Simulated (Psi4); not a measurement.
# U-wB97X-V/cc-pVTZ run of NS (Mononitrogen monosulfide)

What is the vertical doublet–quartet gap of NS (Mononitrogen monosulfide) at U-wB97X-V/cc-pVTZ? 

Program for the calculation: Psi4 1.11.

5 further runs of the same task are left out: 5 that didn't finish.

**The experiment to reproduce.**

From NIST CCCBDB, for the gas: dipole moment 1.81 D.

The results are compared with them further down.

## Step 1: The molecule

NS: 2 atoms, total charge 0, spin state doublet. As SMILES, `[N]=S`. The coordinates come from a PBE0-D4/def2-TZVP relaxation.

Bond lengths: N1–S2 1.486 Å.

## Step 2: A single-point energy at U-wB97X-V/cc-pVTZ

run.py

```python
import numpy as np
from ase.calculators.psi4 import Psi4
from ase import Atoms

atoms = Atoms(['N', 'S'], positions=[
    [0.000000, 0.000000, -0.011220],
    [0.000000, 0.000000, 1.474400],
])
calc = Psi4(atoms=atoms, method='wb97x-v', basis='cc-pVTZ', memory='2200MB', num_threads=1, charge=0, multiplicity=2, label='psi4-calc', reference='uks')
calc.psi4.set_options({'puream': True, 'e_convergence': 1e-09, 'd_convergence': 1e-08, 'scf_type': 'pk', 'dft_radial_points': 99, 'dft_spherical_points': 590, 'maxiter': 100})
atoms.calc = calc

print(f'energy: {atoms.get_potential_energy():.6f} eV')
```

Launch:

```bash
$ python run.py
```

psi4-calc.dat, cut to the lines that bear on the results:

```text
[...]
  Running in c1 symmetry.
[...]
  Nuclear repulsion =   39.894352253631489
[...]
  Multiplicity = 2
[...]
  Nalpha       = 12
  Nbeta        = 11
[...]
    Number of basis functions: 64
[...]
   @UKS iter   1:  -452.71756327873527   -3.91444e-01   7.16176e-03 ADIIS/DIIS
[...]
   @UKS iter  15:  -452.81574426486549   -2.89901e-12   4.43997e-09 DIIS
[...]
   @S^2 Observed:                7.584295311E-01
[...]
    Orbital Energies [Eh]
    ---------------------
    Alpha Occupied:
       1A    -88.960406     2A    -14.487708     3A     -8.117315
       4A     -6.072695     5A     -6.069886     6A     -6.068708
       7A     -1.079887     8A     -0.726092     9A     -0.526722
      10A     -0.495807    11A     -0.495231    12A     -0.315281
    Alpha Virtual:
      13A     -0.040167    14A      0.134851    15A      0.352747
      16A      0.356284    17A      0.376100    18A      0.413601
      19A      0.413975    20A      0.426490    21A      0.517715
      22A      0.524823    23A      0.537443    24A      0.601774
      25A      0.606494    26A      0.925171    27A      0.963383
[...]
  @UKS Final Energy:  -452.81574426486549
   => Energetics <=
    Nuclear Repulsion Energy =             39.8943522536314887
    One-Electron Energy =                -702.6363520845843595
    Two-Electron Energy =                 234.0137946814726604
    DFT Exchange-Correlation Energy =     -24.1838869708856343
    Empirical Dispersion Energy =           0.0000000000000000
    VV10 Nonlocal Energy =                  0.0963478555003862
    Total Energy =                       -452.8157442648654865
[...]
 Multipole Moments:
 ------------------------------------------------------------------------------------
     Multipole            Electronic (a.u.)      Nuclear  (a.u.)        Total (a.u.)
 ------------------------------------------------------------------------------------
 L = 1.  Multiply by 2.5417464519 to convert [e a0] to [Debye]
 Dipole X            :         -0.0000000            0.0000000           -0.0000000
 Dipole Y            :          0.0000000            0.0000000            0.0000000
 Dipole Z            :          0.7035122            0.0149414            0.7184537
 Magnitude           :                                                    0.7184537
[...]
```

On the terminal:

```text
energy: -12321.744015 eV
```

Run time: 40 s. Hardware: 1 thread of Intel Xeon at 2.50GHz (Skylake/Cascade Lake), shared host; peak memory 0.69 GiB.

## Step 3: The quartet, same level

ns.xyz

```xyz
2
NS
N      0.000000     0.000000    -0.011220
S      0.000000     0.000000     1.474400
```

job.py

```python
import psi4

psi4.set_memory(2200000000)
psi4.set_num_threads(1)
psi4.core.set_output_file('psi4.out', False)

with open('ns.xyz') as f:
    atoms = ''.join(f.readlines()[2:])
geom = psi4.geometry('0 4\n' + atoms + 'symmetry c1')

options = {'basis': 'cc-pVTZ', 'reference': 'uks', 'puream': True, 'e_convergence': 1e-09, 'd_convergence': 1e-08, 'scf_type': 'pk', 'dft_radial_points': 99, 'dft_spherical_points': 590, 'maxiter': 100}
psi4.set_options(options)

e_tot, wfn = psi4.energy('wb97x-v', molecule=geom, return_wfn=True)
print(f'total energy {e_tot:.8f} hartree = {e_tot * 27.211386:.5f} eV')
```

Launch:

```bash
$ python job.py
```

psi4.out, cut to the lines that bear on the results:

```text
[...]
  Running in c1 symmetry.
[...]
  Nuclear repulsion =   39.894352253631489
[...]
  Multiplicity = 4
[...]
  Nalpha       = 13
  Nbeta        = 10
[...]
    Number of basis functions: 64
[...]
   @UKS iter   1:  -452.61008767384448   -2.83969e-01   5.51614e-03 DIIS/ADIIS
[...]
   @UKS iter  13:  -452.67786133910033   -9.66338e-13   2.87892e-09 DIIS
[...]
   @S^2 Observed:                3.766840564E+00
[...]
    Orbital Energies [Eh]
    ---------------------
    Alpha Occupied:
       1A    -88.958644     2A    -14.510041     3A     -8.112284
       4A     -6.073239     5A     -6.063967     6A     -6.063967
       7A     -1.105874     8A     -0.769776     9A     -0.570432
      10A     -0.542862    11A     -0.542862    12A     -0.328633
      13A     -0.328633
    Alpha Virtual:
      14A      0.134637    15A      0.360919    16A      0.360919
      17A      0.380278    18A      0.401479    19A      0.421510
      20A      0.421511    21A      0.487006    22A      0.517384
      23A      0.517384    24A      0.581285    25A      0.581285
[...]
  @UKS Final Energy:  -452.67786133910033
   => Energetics <=
    Nuclear Repulsion Energy =             39.8943522536314887
    One-Electron Energy =                -702.4435186170095449
    Two-Electron Energy =                 233.9853705810123472
    DFT Exchange-Correlation Energy =     -24.2103624908025417
    Empirical Dispersion Energy =           0.0000000000000000
    VV10 Nonlocal Energy =                  0.0962969340679638
    Total Energy =                       -452.6778613391002750
[...]
 Multipole Moments:
 ------------------------------------------------------------------------------------
     Multipole            Electronic (a.u.)      Nuclear  (a.u.)        Total (a.u.)
 ------------------------------------------------------------------------------------
 L = 1.  Multiply by 2.5417464519 to convert [e a0] to [Debye]
 Dipole X            :         -0.0000000            0.0000000           -0.0000000
 Dipole Y            :         -0.0000000            0.0000000           -0.0000000
 Dipole Z            :          0.0919451            0.0149414            0.1068865
 Magnitude           :                                                    0.1068865
[...]
```

Standard output:

```text
total energy -452.67786134 hartree = -12317.99202 eV
```

Run time: 38 s. Hardware: 1 thread of Intel Xeon at 2.50GHz (Skylake/Cascade Lake), shared host; peak memory 0.65 GiB.

## Step 4: What came out

At U-wB97X-V/cc-pVTZ:

```
                                        quantity          value
                           doublet: total energy  -452.81574 Eh
                          doublet: dipole moment         1.83 D
     doublet: HOMO energy (highest over α and β)       -8.58 eV
      doublet: LUMO energy (lowest over α and β)       -1.09 eV
                                   doublet: ⟨S²⟩          0.758
                           quartet: total energy  -452.67786 Eh
                          quartet: dipole moment         0.27 D
     quartet: HOMO energy (highest over α and β)       -8.94 eV
      quartet: LUMO energy (lowest over α and β)       -4.67 eV
                                   quartet: ⟨S²⟩          3.767
vertical energy of the quartet above the doublet       3.752 eV
```

What this shows: At this shape the quartet lies 3.75 eV (362 kJ/mol) above the doublet. Experiment gives 1.81 D for the dipole moment (NIST CCCBDB), so the computed value is 0.02 D (0.9 %) too high.
